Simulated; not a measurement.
Chalcopyrite ZnSiP2

The numbers are results of PBEsol (PAW), not measurements.

Settings: plane-wave cutoff 520 eV, 10×10×10 k mesh, Fermi–Dirac smearing 0.01 eV, scalar-relativistic PAW data made under PBE.

Cell (relaxed at this level):

```yaml
crystal:
  lattice:
    - [-2.67643, 2.67643, 5.22211]
    - [2.67643, -2.67643, 5.22211]
    - [2.67643, 2.67643, -5.22211]
  atoms:
    - { symbol: Zn, position: [0.00000, 0.00000, 0.00000] }
    - { symbol: Zn, position: [0.75000, 0.25000, 0.50000] }
    - { symbol: Si, position: [0.50000, 0.50000, 0.00000] }
    - { symbol: Si, position: [0.25000, 0.75000, 0.50000] }
    - { symbol: P, position: [0.87500, 0.86044, 0.48544] }
    - { symbol: P, position: [0.13956, 0.62500, 0.01456] }
    - { symbol: P, position: [0.37500, 0.38956, 0.51456] }
    - { symbol: P, position: [0.61044, 0.12500, 0.98544] }
```

```yaml
bulk modulus B0: 92.6 GPa
band_gap: 1.16 eV (direct)
pressure derivative B′ of the bulk modulus: 4.5
```

Measured, for comparison: band gap 2.1 eV (temperature not stated, no zero-point or thermal correction, single crystal, optical, our sources range from 2.07 to 2.30; as tabulated in Martinez et al. (2015), arXiv:1506.05371). Computed (rounded) less measured: band gap -0.94 eV (-0.91 eV to -1.14 eV over the range).

Note: the bulk modulus comes from volumes at which shape and atoms were relaxed.

Computed values are for the static lattice.
